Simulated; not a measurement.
Band gap of rutile MnF₂: levels of theory against measurement

Reference value: 9.9 eV (measured, temperature not stated, no zero-point or thermal correction, the source doubts the polymorph; as tabulated in Das and Bazhirov (2019), arXiv:1808.05325).

```json
[
 {"level (code)": "LDA", "value (eV)": "___"},
 {"level (code)": "PBE", "value (eV)": "___"},
 {"level (code)": "RPBE", "value (eV)": "2.51 (indirect)"},
 {"level (code)": "r²SCAN", "value (eV)": "3.00 (indirect)"},
 {"level (code)": "B3LYP (VWN-RPA form)", "value (eV)": "4.90 (indirect)"},
 {"level (code)": "r²SCAN0", "value (eV)": "6.11 (indirect)"},
 {"level (code)": "Hartree–Fock", "value (eV)": "15.79 (indirect)"}
]
```

Problem. Some entries are withheld; supply them.

Solution. 
- LDA, value (eV): 1.81 (indirect)
- PBE, value (eV): 2.21 (indirect)

Differences against the reference: LDA -8.09 eV, PBE -7.69 eV, RPBE -7.39 eV, r²SCAN -6.90 eV, B3LYP (VWN-RPA form) -5.00 eV, r²SCAN0 -3.79 eV, Hartree–Fock +5.89 eV.

All these levels miss by at least 3.79 eV, so none is called best.

Density-functional values are differences of (generalised) Kohn–Sham levels of a static lattice; semilocal ones lie below quasiparticle gaps as a rule. Measured values hold zero-point and thermal shifts unless a correction is named. Spin-polarised runs: LDA (opposed moments), PBE (opposed moments), RPBE (opposed moments), r²SCAN (opposed moments), B3LYP (VWN-RPA form) (opposed moments), r²SCAN0 (opposed moments), Hartree–Fock (opposed moments). Values are at the measured cell (atoms relaxed with PBEsol). Cutoffs and k meshes differ between the levels. The program's density-functional and Hartree–Fock values are scalar-relativistic unless marked +SOC, with PAW data made under PBE.

Differences are worked out from the printed values.
